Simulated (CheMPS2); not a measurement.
**DMRG/def2-SVP run of OH (SMILES [OH]), part 1 of 2**

What is the vertical electron affinity of OH at DMRG/def2-SVP? 

The results are computed with CheMPS2 1.8.12.

4 further runs of the same task are left out: 1 that didn't finish, 3 set aside as unsound or not needed. Runs told in other sessions of the task aren't counted.

**Experimental background.**

The best established values for the free radical concern the A ²Σ⁺–X ²Π transition. Comb-referenced laser-induced fluorescence on a cold molecular beam puts the v = 0 origin of A at 971954529.2 MHz for ¹⁶OH and at 973940524.8 MHz for ¹⁶OD, the latter with errors of 0.021 and 0.062 MHz [1]. These are origins of an effective Hamiltonian written in N². The stretch is softer in A than in X, so zero-point energy lowers the origin by roughly 280 cm⁻¹ in OH and 200 cm⁻¹ in OD relative to the difference between the potential minima.

For OD, a fit to earlier term values gives 32528.873 cm⁻¹, counted from the lowest X level [2]. This is about 42 cm⁻¹ above the beam value because the zero of energy differs.

The rotational constants of A (v = 0) are 508601.5809 ± 0.0053 MHz for OH and 271124.841 ± 0.013 MHz for OD [1]. For X (v = 0), a global fit from earlier work gives 555661.4693 and 296158.6891 MHz [1], while another set based on earlier data has 18.5504 and 9.8831 cm⁻¹ [2]. The two OH values differ by about 0.016 cm⁻¹, probably through the form of the Hamiltonian. The spin-orbit constant of X in OH, also from earlier data, is −139.0746 cm⁻¹ [2].

Hyperfine constants of A (v = 0) come from fits that join the beam lines to earlier splittings. For the proton, b_F is 772.077 ± 0.026 MHz and c is 161.732 ± 0.068 MHz; for the deuteron they are 118.468 ± 0.020 and 24.863 ± 0.056 MHz, with eQq₀ = 0.277 ± 0.026 MHz [1]. The ratios of H to D, near 6.5, are those expected from the nuclear moments.

The D ²Σ⁻ state was measured by vacuum-ultraviolet Fourier-transform absorption in discharges through water vapour and helium. Counted from the lowest X level, its v = 0 and v = 1 origins are 81798.3457 ± 0.0084 and 84361.745 ± 0.033 cm⁻¹ in OH, and 81904.8700 ± 0.0092 and 83813.5024 ± 0.0059 cm⁻¹ in OD [2]. The vibrational intervals are thus 2563.40 and 1908.63 cm⁻¹. In OD, B is 8.22893 ± 0.00045 cm⁻¹ for v = 0 and 8.0568 ± 0.0059 cm⁻¹ for v = 1 [2].

Matrix values are less direct. The OH stretch lies at 3548.5 cm⁻¹ in irradiated, carbon-doped solid argon at 10 K [4]. A harmonic frequency for the free radical should be roughly 190 cm⁻¹ higher, mostly through anharmonicity, with some 20 cm⁻¹ due to the matrix. In solid neon at 7 K, OH from photolysed trace water shows sharp lines at 308 and 283 nm [3], which match the 0–0 and 1–0 bands of A–X.

The most doubtful value for structural comparison is B = 15.201 ± 0.014 cm⁻¹ for D (v = 0) in OH, a locally perturbed level fitted with higher-order terms [2]. It is about two per cent below what mass scaling from OD gives.

Sources

[1] "Precision spectra of $A\, ^2\Sigma^+,v'=0 \leftarrow X\, ^2\Pi_{3/2},v''=0,J''=3/2$ transitions in $^{16}$OH and $^{16}$OD" (2018, arXiv:1805.10194)
[2] "High-resolution one-photon absorption spectroscopy of the $D\,{}^2\Sigma^- \leftarrow X\,{}^2\Pi$ system of radical OH and OD" (2017, arXiv:1709.02509)
[3] "Can neutral and ionized PAHs be carriers of the UV extinction bump and the diffuse interstellar bands?" (2011, arXiv:1108.2972)
[4] "Laboratory experiments on the low temperature formation of carbonaceous grains in the ISM" (2017, arXiv:1710.08445)

This is context; the session makes no direct comparison.

## Step 1: The system as given

The species is OH (2 atoms), meant as a doublet with charge 0. SMILES: `[OH]`. The coordinates come from a GFN2-xTB relaxation.

Bond lengths: O1–H2 0.963 Å.

## Step 2: A single-point energy at DMRG/def2-SVP

Input file integrals.py:

```python
from pyscf import ao2mo, cc, dft, gto, mcscf, mp, scf
from pyscf.tools import fcidump

geom = "mol.xyz"
mol = gto.M(
    atom=geom,
    basis="def2-svp",
    spin=1,
    verbose=3,
    max_memory=2000,
)
print("nao: %d" % (mol.nao))
mf = scf.ROHF(mol)
mf.conv_tol = 1e-10
mf.max_cycle = 200
mf.kernel()
if not mf.converged:
    mf = mf.newton().run(mf.mo_coeff, mf.mo_occ)
print("E(SCF): %.10f" % (mf.e_tot))
ref = scf.UHF(mol).run(mf.make_rdm1(), conv_tol=1e-10)
pt = mp.MP2(ref, frozen=1).run()
mycc = cc.CCSD(ref, frozen=1)
mycc.max_cycle = 150
mycc.kernel()
print("MP2 total energy: %.10f" % (pt.e_tot))
if mycc.converged:
    print(f"CCSD total energy: {mycc.e_tot:.10f}")
    print("E(CCSD(T)): %.10f" % (mycc.e_tot + mycc.ccsd_t()))
ks = dft.UKS(mol, xc="tpss").set(conv_tol=1e-9, verbose=3).run(mf.make_rdm1())
if ks.converged:
    print("E(TPSS): %.8f" % (ks.e_tot))
ks = dft.UKS(mol, xc="pbe").set(conv_tol=1e-9, verbose=3).run(mf.make_rdm1())
if ks.converged:
    print("E(PBE): %.8f" % (ks.e_tot))
ks = dft.UKS(mol, xc="r2scan").set(conv_tol=1e-9, verbose=3).run(mf.make_rdm1())
if ks.converged:
    print("E(r2SCAN): %.8f" % (ks.e_tot))
cas = mcscf.CASCI(mf, 18, 7)
h1, ecore = cas.get_h1eff()
fcidump.from_integrals("FCIDUMP", h1, cas.get_h2eff(), 18, 7, nuc=ecore, ms=1)
```

Input file dmrg.input:

```
FCIDUMP = FCIDUMP
GROUP = 0
MULTIPLICITY = 2
NELECTRONS = 7
IRREP = 0
EXCITATION = 0
SWEEP_STATES = 225, 300, 300
SWEEP_ENERGY_CONV = 1e-05, 1e-05, 1e-07
SWEEP_MAX_SWEEPS = 4, 4, 6
SWEEP_NOISE_PREFAC = 0.05, 0.005, 0.0
SWEEP_DVDSON_RTOL = 3e-05, 3e-05, 3e-06
NOCC = 0
NACT = 18
NVIR = 0
MOLCAS_FIEDLER = TRUE
PRINT_CORR = FALSE
TMP_FOLDER = .
```

The run is started by

```
python integrals.py && chemps2 --file=dmrg.input
```

The log of the run:

```text
$ python integrals.py
nao: 19
converged SCF energy = -75.3213404622992
E(SCF): -75.3213404623
converged SCF energy = -75.3252421417901  <S^2> = 0.75473084  2S+1 = 2.0047253
E(UMP2) = -75.4735470547857  E_corr = -0.148304912995576
E(SCS-UMP2) = -75.4720505270356  E_corr = -0.146808385245503
E(UCCSD) = -75.48828737649896  E_corr = -0.1630452347088298
MP2 total energy: -75.4735470548
CCSD total energy: -75.4882873765
UCCSD(T) correction = -0.00174144453563459
E(CCSD(T)): -75.4900288210
converged SCF energy = -75.6724937018158  <S^2> = 0.75182577  2S+1 = 2.0018249
E(TPSS): -75.67249370
converged SCF energy = -75.5809264459603  <S^2> = 0.75152547  2S+1 = 2.0015249
E(PBE): -75.58092645
SCF not converged.
SCF energy = -75.6295456510704 after 50 cycles  <S^2> = 0.75258105  2S+1 = 2.0025794

$ chemps2 --file=dmrg.input

Running chemps2 version 1.8.12 () with the following options:

   FCIDUMP            = FCIDUMP
   GROUP              = c1
   MULTIPLICITY       = 2
   NELECTRONS         = 7
   IRREP              = A
   EXCITATION         = 0
   SWEEP_STATES       = [ 225 ; 300 ; 300 ]
   SWEEP_ENERGY_CONV  = [ 1e-05 ; 1e-05 ; 1e-07 ]
   SWEEP_MAX_SWEEPS   = [ 4 ; 4 ; 6 ]
   SWEEP_NOISE_PREFAC = [ 0.05 ; 0.005 ; 0 ]
   SWEEP_DVDSON_RTOL  = [ 3e-05 ; 3e-05 ; 3e-06 ]
   NOCC               = [ 0 ]
   NACT               = [ 18 ]
   NVIR               = [ 0 ]
   MOLCAS_2RDM        =
   MOLCAS_3RDM        =
   MOLCAS_F4RDM       =
   MOLCAS_FOCK        =
   MOLCAS_FIEDLER     = TRUE
   MOLCAS_MPS         = FALSE
   MOLCAS_STATE_AVG   = FALSE
   PRINT_CORR         = FALSE
   TMP_FOLDER         = .

CheMPS2::Hamiltonian : Reading FCIDUMP file FCIDUMP
CheMPS2::Hamiltonian : Finished reading FCIDUMP file FCIDUMP
   EdmistonRuedenberg::FiedlerGlobal : Cost function at start = 786.533118230695
   EdmistonRuedenberg::FiedlerGlobal : Cost function at end   = 383.140261300119
   EdmistonRuedenberg::FiedlerGlobal : Reordering = [ 14, 13, 8, 7, 3, 2, 6, 16, 15, 0, 1, 17, 9, 11, 10, 12, 5, 4 ].

   CheMPS2: a spin-adapted implementation of DMRG for ab initio quantum chemistry

   Stats: nIt(DAVIDSON) = 16
Energy at sites (16, 17) is -61.156061015827
   Stats: nIt(DAVIDSON) = 24
Energy at sites (15, 16) is -62.9526510623485
   Stats: nIt(DAVIDSON) = 24
Energy at sites (14, 15) is -66.5525740070928
   Stats: nIt(DAVIDSON) = 31
Energy at sites (13, 14) is -68.8384474948335
   Stats: nIt(DAVIDSON) = 39
Energy at sites (12, 13) is -69.763455178781
   Stats: nIt(DAVIDSON) = 47
Energy at sites (11, 12) is -71.2089931713453
   Stats: nIt(DAVIDSON) = 30
Energy at sites (10, 11) is -73.0181298177113
   Stats: nIt(DAVIDSON) = 26
Energy at sites (9, 10) is -73.3696288386543
   Stats: nIt(DAVIDSON) = 20
Energy at sites (8, 9) is -73.3776574649964
   Stats: nIt(DAVIDSON) = 16
Energy at sites (7, 8) is -73.5590293747399
   Stats: nIt(DAVIDSON) = 23
Energy at sites (6, 7) is -73.839327543397
   Stats: nIt(DAVIDSON) = 23
Energy at sites (5, 6) is -74.975565933313
   Stats: nIt(DAVIDSON) = 37
Energy at sites (4, 5) is -75.4050365685087
   Stats: nIt(DAVIDSON) = 3
Energy at sites (3, 4) is -75.405033245693
   Stats: nIt(DAVIDSON) = 1
Energy at sites (2, 3) is -75.405033245693
   Stats: nIt(DAVIDSON) = 1
Energy at sites (1, 2) is -75.405033245693
******************************************************************
***  Information on left sweep 0 of instruction 0:
***     Elapsed wall time        = 64.897694 seconds
***     Minimum energy           = -75.4050365685087
***     Maximum discarded weight = 0
******************************************************************
   Stats: nIt(DAVIDSON) = 1
Energy at sites (0, 1) is -75.405033245693
   Stats: nIt(DAVIDSON) = 1
Energy at sites (1, 2) is -75.405033245693
   Stats: nIt(DAVIDSON) = 1
Energy at sites (2, 3) is -75.405033245693
   Stats: nIt(DAVIDSON) = 1
Energy at sites (3, 4) is -75.4050332456929
   Stats: nIt(DAVIDSON) = 5
Energy at sites (4, 5) is -75.4050365686164
   Stats: nIt(DAVIDSON) = 30
Energy at sites (5, 6) is -75.414443095768
   Stats: nIt(DAVIDSON) = 22
Energy at sites (6, 7) is -75.4215388696686
   Stats: nIt(DAVIDSON) = 20
Energy at sites (7, 8) is -75.4336166100863
   Stats: nIt(DAVIDSON) = 19
Energy at sites (8, 9) is -75.4429164692051
   Stats: nIt(DAVIDSON) = 8
Energy at sites (9, 10) is -75.443380521979
   Stats: nIt(DAVIDSON) = 9
Energy at sites (10, 11) is -75.4528822083016
   Stats: nIt(DAVIDSON) = 9
Energy at sites (11, 12) is -75.4706016742133
   Stats: nIt(DAVIDSON) = 8
Energy at sites (12, 13) is -75.4782030683885
   Stats: nIt(DAVIDSON) = 2
Energy at sites (13, 14) is -75.4782030669554
   Stats: nIt(DAVIDSON) = 1
Energy at sites (14, 15) is -75.4782030669554
   Stats: nIt(DAVIDSON) = 1
Energy at sites (15, 16) is -75.4782030669554
******************************************************************
***  Information on right sweep 0 of instruction 0:
***     Elapsed wall time        = 36.686371 seconds
***     Minimum energy           = -75.4782030683885
***     Maximum discarded weight = 2.15630147387447e-08
***     Energy difference with respect to previous leftright sweep = 75.4782030669554
******************************************************************
[... 16 site updates ...]
******************************************************************
***  Information on left sweep 1 of instruction 0:
***     Elapsed wall time        = 27.700414 seconds
***     Minimum energy           = -75.4903877785719
***     Maximum discarded weight = 1.03320839411282e-06
******************************************************************
[... 16 site updates ...]
******************************************************************
***  Information on right sweep 1 of instruction 0:
***     Elapsed wall time        = 13.349753 seconds
***     Minimum energy           = -75.4904053725458
***     Maximum discarded weight = 1.11157967699674e-06
***     Energy difference with respect to previous leftright sweep = 0.0121966608747215
******************************************************************
[... 16 site updates ...]
******************************************************************
***  Information on left sweep 2 of instruction 0:
***     Elapsed wall time        = 11.213559 seconds
***     Minimum energy           = -75.4904092125928
***     Maximum discarded weight = 1.10548492890196e-06
******************************************************************
[... 16 site updates ...]
******************************************************************
***  Information on right sweep 2 of instruction 0:
***     Elapsed wall time        = 11.487784 seconds
***     Minimum energy           = -75.4904126040444
***     Maximum discarded weight = 1.14207709104356e-06
***     Energy difference with respect to previous leftright sweep = 3.28468459542819e-06
******************************************************************
***  Information on completed instruction 0:
***     The reduced virtual dimension DSU(2)               = 225
***     The total number of reduced MPS variables          = 176357
***     Minimum energy encountered during all instructions = -75.4904126040444
***     Minimum energy encountered during the last sweep   = -75.4904126040444
***     Maximum discarded weight during the last sweep     = 1.14207709104356e-06
******************************************************************
[... 16 site updates ...]
******************************************************************
***  Information on left sweep 0 of instruction 1:
***     Elapsed wall time        = 16.374894 seconds
***     Minimum energy           = -75.4904312168613
***     Maximum discarded weight = 2.39176772511026e-07
******************************************************************
[... 16 site updates ...]
******************************************************************
***  Information on right sweep 0 of instruction 1:
***     Elapsed wall time        = 17.91727 seconds
***     Minimum energy           = -75.490438608659
***     Maximum discarded weight = 3.15190791963049e-07
***     Energy difference with respect to previous leftright sweep = 3.33370092846508e-05
******************************************************************
[... 16 site updates ...]
******************************************************************
***  Information on left sweep 1 of instruction 1:
***     Elapsed wall time        = 17.229904 seconds
***     Minimum energy           = -75.4904395733864
***     Maximum discarded weight = 3.30494503129433e-07
******************************************************************
[... 16 site updates ...]
******************************************************************
***  Information on right sweep 1 of instruction 1:
***     Elapsed wall time        = 17.038699 seconds
***     Minimum energy           = -75.4904401335555
***     Maximum discarded weight = 3.31036605541695e-07
***     Energy difference with respect to previous leftright sweep = 6.48685556825512e-07
******************************************************************
***  Information on completed instruction 1:
***     The reduced virtual dimension DSU(2)               = 300
***     The total number of reduced MPS variables          = 289375
***     Minimum energy encountered during all instructions = -75.4904401335555
***     Minimum energy encountered during the last sweep   = -75.4904401335555
***     Maximum discarded weight during the last sweep     = 3.31036605541695e-07
******************************************************************
[... 16 site updates ...]
******************************************************************
***  Information on left sweep 0 of instruction 2:
***     Elapsed wall time        = 25.968509 seconds
***     Minimum energy           = -75.4904401719626
***     Maximum discarded weight = 3.33303067670547e-07
******************************************************************
[... 16 site updates ...]
******************************************************************
***  Information on right sweep 0 of instruction 2:
***     Elapsed wall time        = 25.812138 seconds
***     Minimum energy           = -75.4904405852348
***     Maximum discarded weight = 3.33911089916221e-07
***     Energy difference with respect to previous leftright sweep = 4.22209808448315e-07
******************************************************************
[... 16 site updates ...]
******************************************************************
***  Information on left sweep 1 of instruction 2:
***     Elapsed wall time        = 25.561341 seconds
***     Minimum energy           = -75.4904405992666
***     Maximum discarded weight = 3.28315992377945e-07
******************************************************************
[... 16 site updates ...]
******************************************************************
***  Information on right sweep 1 of instruction 2:
***     Elapsed wall time        = 25.658521 seconds
***     Minimum energy           = -75.4904407912882
***     Maximum discarded weight = 3.2839738712221e-07
***     Energy difference with respect to previous leftright sweep = 2.84172784859038e-07
******************************************************************
[... 16 site updates ...]
******************************************************************
***  Information on left sweep 2 of instruction 2:
***     Elapsed wall time        = 25.455288 seconds
***     Minimum energy           = -75.4904408390456
***     Maximum discarded weight = 3.28325740337603e-07
******************************************************************
[... 16 site updates ...]
******************************************************************
***  Information on right sweep 2 of instruction 2:
***     Elapsed wall time        = 25.722962 seconds
***     Minimum energy           = -75.4904409504132
***     Maximum discarded weight = 3.2918635527709e-07
***     Energy difference with respect to previous leftright sweep = 1.3117590924594e-07
******************************************************************
[... 16 site updates ...]
******************************************************************
***  Information on left sweep 3 of instruction 2:
***     Elapsed wall time        = 25.334957 seconds
***     Minimum energy           = -75.4904409535293
***     Maximum discarded weight = 3.29168659802725e-07
******************************************************************
[... 16 site updates ...]
******************************************************************
***  Information on right sweep 3 of instruction 2:
***     Elapsed wall time        = 25.740082 seconds
***     Minimum energy           = -75.4904413306062
***     Maximum discarded weight = 3.30365636081421e-07
***     Energy difference with respect to previous leftright sweep = 3.65957376402548e-07
******************************************************************
[... 16 site updates ...]
******************************************************************
***  Information on left sweep 4 of instruction 2:
***     Elapsed wall time        = 25.320022 seconds
***     Minimum energy           = -75.4904413304248
***     Maximum discarded weight = 3.30347634727364e-07
******************************************************************
[... 16 site updates ...]
******************************************************************
***  Information on right sweep 4 of instruction 2:
***     Elapsed wall time        = 25.540572 seconds
***     Minimum energy           = -75.4904413373445
***     Maximum discarded weight = 3.30312552827052e-07
***     Energy difference with respect to previous leftright sweep = 7.26184623545123e-09
******************************************************************
***  Information on completed instruction 2:
***     The reduced virtual dimension DSU(2)               = 300
***     The total number of reduced MPS variables          = 288204
***     Minimum energy encountered during all instructions = -75.4904413373445
***     Minimum energy encountered during the last sweep   = -75.4904413373445
***     Maximum discarded weight during the last sweep     = 3.30312552827052e-07
******************************************************************
```

It took 8.3 min on 1 thread of Arm Neoverse V1, shared host; peak memory 0.15 GiB.

(Continued in part 2 of 2.)
